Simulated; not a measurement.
## Data sheet: WSe₂ (DFT)

WSe2:
```
CELL_PARAMETERS angstrom
      3.32080     0.00000     0.00000
     -1.66040     2.87590     0.00000
      0.00000     0.00000    15.22665
ATOMIC_POSITIONS crystal
  W  0.66667 0.33333 0.75000
  W  0.33333 0.66667 0.25000
  Se 0.33333 0.66667 0.86021
  Se 0.66667 0.33333 0.13979
  Se 0.66667 0.33333 0.36021
  Se 0.33333 0.66667 0.63979
```

Space group P6_3/mmc (No. 194); conventional cell a = b = 3.321 Å, c = 15.227 Å, α = β = 90.00°, γ = 120.00°.

Method: PBE in a plane-wave PAW code. The cell and atoms are relaxed at this level. Other levels are named where they apply.

### Cell and energy

- Volume per atom: 24.24 Å³
- Density: 7.81 g/cm³
- Formation energy from the elements (no fitted shifts): -0.56 eV/atom

### Electronic structure

- Band gap = 1.47 eV (indirect)
- Valence-band maximum = at K
- Conduction-band minimum = on the K–Γ line, 48 % of the way from K (6 equivalent valleys)
- Smallest direct gap on the standard path = 1.53 eV

Measured values beside these (the calculation is for a static lattice, so differences also hold thermal and zero-point effects unless the basis says static lattice):

```tsv
quantity	measured	PBE	basis and source
gap (eV)	1.20	1.47 (no spin–orbit coupling)	bulk 2H; room temperature; as given in Carlos M. O. Bastos, Rafael Besse, Juarez L. F. Da Silva et al., Physical Review Materials (2019), arXiv:1903.08112
a (Å)	3.282	3.321	room temperature; 300 K; as given in arXiv:1605.07067
c (Å)	12.960	15.227 (so far off that another phase or state, or a fault of the measured value, is possible)	room temperature; 300 K; as given in arXiv:1605.07067
```

The cell was relaxed with PBE under the symmetry of its start. The run is not spin-polarised. The volume lies over 15 % above that of the usual cell of this phase: another minimum, or an error of the functional. A crystal of weakly bound layers computed without a dispersion correction: the cell and the soft elastic constants depend strongly on that. The references are the lowest solids computed at this level, not always the standard phases. Scalar-relativistic: spin–orbit coupling is off unless named, which matters more the heavier the elements.

Potentials: the earlier of the program's two PAW sets.
